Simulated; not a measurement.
## Data sheet: W (DFT)

W (bcc (W type), Im-3m), a = 3.184 Å, b = 3.184 Å, c = 3.184 Å, α = 90.00°, β = 90.00°, γ = 90.00°; the cell used has 1 atom.

Space group Im-3m (No. 229), bcc (W type); conventional cell a = b = c = 3.1836 Å, α = β = γ = 90.00°.

Method: PBE in a plane-wave PAW code. The cell and atoms are relaxed at this level. Other levels are named where they apply.

### Cell and energy

```yaml
volume_per_atom: 16.13 Å³
density: 18.92 g/cm³
```

### Electronic structure

```yaml
electronic_character: metallic (no gap)
Density of states at the Fermi level: 0.41 states/eV per atom (mean over ±0.08 eV)
```

### Mechanics

```yaml
Bulk modulus (Birch–Murnaghan fit): 304 GPa
Pressure derivative B′: 4.3
Elastic constants (relaxed ions, GPa): C11 = 514, C12 = 198, C44 = 142
mechanical_stability: stable (all eigenvalues of C positive)
hill_bulk_and_shear_moduli: 303 and 148 GPa
Young's modulus: 382 GPa
Poisson's ratio: 0.29
debye_temperature_from_the_elastic_constants: 368 K
```

Measured values beside these (the calculation is for a static lattice, so differences also hold thermal and zero-point effects unless the basis says static lattice):

```tsv
quantity	measured	PBE	basis and source
a (Å)	3.160	3.184	static lattice; 0 K; static lattice: zero-point anharmonic expansion removed; as given in Daniel Mejia-Rodriguez, S. B. Trickey, Physical review. B. (2018), arXiv:1807.09216
B₀ (GPa)	312	304	static lattice; 0 K; zero-point energy and finite temperature contributions removed; as given in Vázquez-Parga, Fernández-Martínez, Viñes, J. Chem. Theory Comput. (2023), doi:10.1021/acs.jctc.3c00612
C11 (GPa)	533	514	0 K or low temperature; 0 K; extrapolated to 0 K; zero-point effects included; as given in Rui Wang, Xiaoxiao Ma, Linfeng Zhang et al., Physical Review Materials (2022), arXiv:2209.12322
C12 (GPa)	205	198	0 K or low temperature; 0 K; extrapolated to 0 K; zero-point effects included; as given in Rui Wang, Xiaoxiao Ma, Linfeng Zhang et al., Physical Review Materials (2022), arXiv:2209.12322
C44 (GPa)	163	142	0 K or low temperature; 0 K; extrapolated to 0 K; zero-point effects included; as given in Rui Wang, Xiaoxiao Ma, Linfeng Zhang et al., Physical Review Materials (2022), arXiv:2209.12322
```

Symmetry was held in the PBE relaxation. The run is not spin-polarised. As this level gives no gap, shear constants depend on the k-mesh and smearing (Fermi–Dirac, 0.1 eV here). Scalar-relativistic: spin–orbit coupling is off unless named, which matters more the heavier the elements.

Potentials: the later of the program's two PAW sets.
